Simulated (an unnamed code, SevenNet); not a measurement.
# Body-centred tetragonal In, volume per atom

Reference value: 25.70 Å³/atom (measured, copied from a table, unchecked, extrapolated to 0 K and zero-point effects removed; as tabulated in Lejaeghere et al. (2013), arXiv:1204.2733).

| level (code) | value (Å³/atom) | error (%) |
|---|---|---|
| SevenNet-l3i5 (SevenNet) | 27.69 | +7.7 |
| LDA (unnamed code) | 24.60 | -4.3 |
| PBE (unnamed code) | 27.47 | +6.9 |
| RPBE (unnamed code) | 28.76 | +11.9 |
| PBE-D3(BJ) (unnamed code) | 26.06 | +1.4 |
| PBE-D4 (unnamed code) | 26.07 | +1.4 |
| rVV10 (unnamed code) | 28.11 | +9.4 |
| r²SCAN-D4 (unnamed code) | 25.86 | +0.6 |
| HSE06 (unnamed code) | 26.77 | +4.2 |

Nearest, and too close to rank with a margin of 1.0 % (twice that across the reference) picked here for doubts on the reference and the settings: r²SCAN-D4 (+0.6 %), PBE-D3(BJ) (+1.4 %), PBE-D4 (+1.4 %). Farthest off: RPBE (+11.9 %). Within 2 %: PBE-D3(BJ), PBE-D4, r²SCAN-D4.

RPBE: the cell is over a tenth larger than the measured one, though it keeps the same body-centred tetragonal phase, with a shape close to PBE's. HSE06: hybrids on metals are sensitive to the k mesh and can open a false gap. Cutoffs and k meshes differ between the levels. The unnamed code's density-functional and Hartree–Fock values are scalar-relativistic unless marked +SOC, with PAW data made under PBE.

Machine-learned potentials (SevenNet-l3i5) are trained on DFT data, which may include these solids. SevenNet-l3i5 relaxes to a more elongated cell (a = 3.22 Å, c = 5.36 Å) than PBE (a = 3.30 Å, c = 5.03 Å), so its volume close to PBE's hides a wrong shape.

Differences are worked out from the printed values.

The unnamed code is an electronic-structure program.
